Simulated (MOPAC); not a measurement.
Input file for MOPAC: AM1 on C2H3N (SMILES CC#N).

```
AM1 1SCF PRECISE CHARGE=0 THREADS=1
C2H3N

C      0.43213571 1     0.67175632 1     4.56396802 1
C      0.20759800 1    -0.63250600 1     3.96348272 1
N      0.03017287 1    -1.65779583 1     3.47476505 1
H     -0.35832116 1     0.89814747 1     5.27998276 1
H      1.39129906 1     0.68777826 1     5.08213667 1
H      0.43564747 1     1.43469093 1     3.78503488 1
```

Program output:

```
*******************************************************************************
 **                                                                           **
 **                              MOPAC v23.2.5                                **
 **                                                                           **
 *******************************************************************************
 ** MOPAC's Digital Object Identifier: https://doi.org/10.5281/zenodo.6511958 **
 **                                                                           **
 ** Please cite the open-source release paper for use of this MOPAC version:  **
 ** J. E. Moussa and J. J. P. Stewart (2026)                                  **
 ** MOPAC: An open-source semiempirical molecular orbital program             **
 ** J. Open Source Softw., 11(119), 8025, https://doi.org/10.21105/joss.08025 **
 *******************************************************************************

                              AM1 CALCULATION RESULTS

 *******************************************************************************
 *  AM1        - The AM1 Hamiltonian to be used
 *
 *
 *
 *                 CHARGE ON SYSTEM = 0
 *
 *
 *
 *  PRECISE    - TIGHTER CRITERIA TO BE USED
 *  1SCF       - DO 1 SCF AND THEN STOP
 *  THREADS=1  - MULTI-THREADING NOT USED
 *  T=         - A TIME OF 172800.0 SECONDS REQUESTED
 *  DUMP=N     - RESTART FILE WRITTEN EVERY 7200.0 SECONDS REQUESTED
 *******************************************************************************
AM1 1SCF PRECISE CHARGE=0 THREADS=1
 C2H3N

   ATOM   CHEMICAL          X               Y               Z
  NUMBER   SYMBOL      (ANGSTROMS)     (ANGSTROMS)     (ANGSTROMS)

     1       C          0.43213571  *   0.67175632  *   4.56396802  *
     2       C          0.20759800  *  -0.63250600  *   3.96348272  *
     3       N          0.03017287  *  -1.65779583  *   3.47476505  *
     4       H         -0.35832116  *   0.89814747  *   5.27998276  *
     5       H          1.39129906  *   0.68777826  *   5.08213667  *
     6       H          0.43564747  *   1.43469093  *   3.78503488  *



          CARTESIAN COORDINATES

    NO.       ATOM           X           Y           Z

     1         C          0.4321      0.6718      4.5640
     2         C          0.2076     -0.6325      3.9635
     3         N          0.0302     -1.6578      3.4748
     4         H         -0.3583      0.8981      5.2800
     5         H          1.3913      0.6878      5.0821
     6         H          0.4356      1.4347      3.7850

  H: (AM1): M.J.S. DEWAR ET AL, J. AM. CHEM. SOC. 107 3902-3909 (1985)
  C: (AM1): M.J.S. DEWAR ET AL, J. AM. CHEM. SOC. 107 3902-3909 (1985)
  N: (AM1): M.J.S. DEWAR ET AL, J. AM. CHEM. SOC. 107 3902-3909 (1985)

           Empirical Formula: C2 H3 N  =     6 atoms



      MOLECULAR POINT GROUP   :   C3v


      RHF CALCULATION, NO. OF DOUBLY OCCUPIED LEVELS = 8


 -------------------------------------------------------------------------------
 AM1 1SCF PRECISE CHARGE=0 THREADS=1
 C2H3N



     1SCF WAS SPECIFIED, SO BFGS WAS NOT USED
     SCF FIELD WAS ACHIEVED


                              AM1 CALCULATION
                                                       MOPAC v23.2.5 Linux




          FINAL HEAT OF FORMATION =         20.74736 KCAL/MOL =      86.80696 KJ/MOL


          COSMO AREA              =         81.55 SQUARE ANGSTROMS
          COSMO VOLUME            =         62.57 CUBIC ANGSTROMS

          IONIZATION POTENTIAL    =         12.648860 EV
          HOMO LUMO ENERGIES (EV) =        -12.649  1.759
          NO. OF FILLED LEVELS    =          8
          MOLECULAR WEIGHT        =         41.0524         POINT GROUP:  C3v

          MOLECULAR DIMENSIONS (Angstroms)

            Atom       Atom       Distance
            H     4    N     3     3.15319
            H     5    H     6     1.77574
            N     3    H     5     1.44958


          SCF CALCULATIONS        =          1





   ATOM   CHEMICAL          X               Y               Z
  NUMBER   SYMBOL      (ANGSTROMS)     (ANGSTROMS)     (ANGSTROMS)

     1       C          0.43213571  *   0.67175632  *   4.56396802  *
     2       C          0.20759800  *  -0.63250600  *   3.96348272  *
     3       N          0.03017287  *  -1.65779583  *   3.47476505  *
     4       H         -0.35832116  *   0.89814747  *   5.27998276  *
     5       H          1.39129906  *   0.68777826  *   5.08213667  *
     6       H          0.43564747  *   1.43469093  *   3.78503488  *

                             CARTESIAN COORDINATES

   1    C        0.432135710     0.671756320     4.563968020
   2    C        0.207598000    -0.632506000     3.963482720
   3    N        0.030172870    -1.657795830     3.474765050
   4    H       -0.358321160     0.898147470     5.279982760
   5    H        1.391299060     0.687778260     5.082136670
   6    H        0.435647470     1.434690930     3.785034880


           Empirical Formula: C2 H3 N  =     6 atoms



      MOLECULAR POINT GROUP   :   C3v


                  EIGENVALUES
 -37.20253 -31.26579 -18.59633 -15.56754 -15.55563 -13.69438 -12.64916 -12.64886
   1.75945   1.76235   3.07249   3.98706   3.98838   4.25767   6.62143


              NET ATOMIC CHARGES AND DIPOLE CONTRIBUTIONS

  ATOM NO.   TYPE          CHARGE      No. of ELECS.   s-Pop       p-Pop
    1          C          -0.126064        4.1261     1.18789     2.93817
    2          C          -0.144527        4.1445     1.28456     2.85997
    3          N          -0.048969        5.0490     1.81846     3.23051
    4          H           0.106644        0.8934     0.89336
    5          H           0.106660        0.8933     0.89334
    6          H           0.106256        0.8937     0.89374
 DIPOLE           X         Y         Z       TOTAL
 POINT-CHG.     0.339     1.967     0.908     2.193
 HYBRID         0.103     0.596     0.285     0.669
 SUM            0.442     2.563     1.192     2.861


          ATOMIC ORBITAL ELECTRON POPULATIONS

     Atom    s        px        py        pz
    1  C   1.18789   1.03916   0.88831   1.01070
    2  C   1.28456   0.95549   0.95038   0.95410
    3  N   1.81846   1.06441   1.09664   1.06946
    4  H   0.89336
    5  H   0.89334
    6  H   0.89374

 **********************
 *                    *
 * JOB ENDED NORMALLY *
 *                    *
 **********************




 == MOPAC DONE ==
```

The run finished.

Cost: roughly 0.020 core-seconds.
